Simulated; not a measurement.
# Ag: computed property card

Ag:
Space group Fm-3m (No. 225); a = b = c = 4.148 Å, α = β = γ = 90.00°

| atom | site | symmetry | x | y | z |
|---|---|---|---|---|---|
| Ag | 4a | m-3m | 0.0000 | 0.0000 | 0.0000 |
(The calculation used a cell of 1 atom; values per cell refer to that cell.)

Space group Fm-3m (No. 225), fcc (Cu type); conventional cell a = 4.1480 Å, b = 4.1480 Å, c = 4.1480 Å, α = 90.00°, β = 90.00°, γ = 90.00°.

Method: DFT-PBE with PAW potentials. The cell and atoms are relaxed at this level. Other levels are named where they apply.

### Cell and energy

```
Property              Result
---------------  -----------
Volume per atom     17.84 Å³
Density          10.04 g/cm³
```

### Electronic structure

```
Property                                                                     Value
------------------------------------  --------------------------------------------
Electronic character                                             metallic (no gap)
Density of states at the Fermi level  0.28 states/eV per atom (mean over ±0.08 eV)
```

### Mechanics

```
Item                                                                           Value
--------------------------------------------  --------------------------------------
Bulk modulus (Birch–Murnaghan fit)                                          90.1 GPa
Pressure derivative B′                                                           5.9
Elastic constants (relaxed ions, GPa)              C11 = 112, C12 = 80.7, C44 = 42.8
Mechanical stability                          stable (all eigenvalues of C positive)
Hill bulk and shear moduli                                         91.1 and 28.6 GPa
Young's modulus                                                             77.7 GPa
Poisson's ratio                                                                 0.36
Debye temperature from the elastic constants                                   216 K
```

Measured values beside these (the calculation is for a static lattice, so differences also hold thermal and zero-point effects unless the basis says static lattice):

| quantity | measured | PBE | basis and source |
|---|---|---|---|
| a (Å) | 4.062 | 4.148 | static lattice; 0 K; static lattice: zero-point anharmonic expansion removed; as given in Daniel Mejia-Rodriguez, S. B. Trickey, Physical review. B. (2018), arXiv:1807.09216 |
| B₀ (GPa) | 110 | 90.1 | static lattice; 0 K; corrected for temperature and zero-point phonon effects; as given in H. Levämäki, M. P. J. Punkkinen, K. Kokko et al., Physical Review B (2014), arXiv:1402.3671 |
| C11 (GPa) | 131 | 112 | 0 K or low temperature; 0 K; low-temperature values given for 0 K; zero-point effects included; as given in Changle Li, Song Lu, Levente Vitos, Scripta Materialia (2021), arXiv:2102.01972 |
| C12 (GPa) | 97.3 | 80.7 | 0 K or low temperature; 0 K; low-temperature values given for 0 K; zero-point effects included; as given in Changle Li, Song Lu, Levente Vitos, Scripta Materialia (2021), arXiv:2102.01972 |
| C44 (GPa) | 51.1 | 42.8 | 0 K or low temperature; 0 K; low-temperature values given for 0 K; zero-point effects included; as given in Changle Li, Song Lu, Levente Vitos, Scripta Materialia (2021), arXiv:2102.01972 |

Symmetry was held in the PBE relaxation. No spin polarisation was allowed. As this level gives no gap, shear constants depend on the k-mesh and smearing (Fermi–Dirac, 0.1 eV here). Scalar-relativistic: spin–orbit coupling is off unless named, which matters more the heavier the elements.

Potentials: the later of the program's two PAW sets.
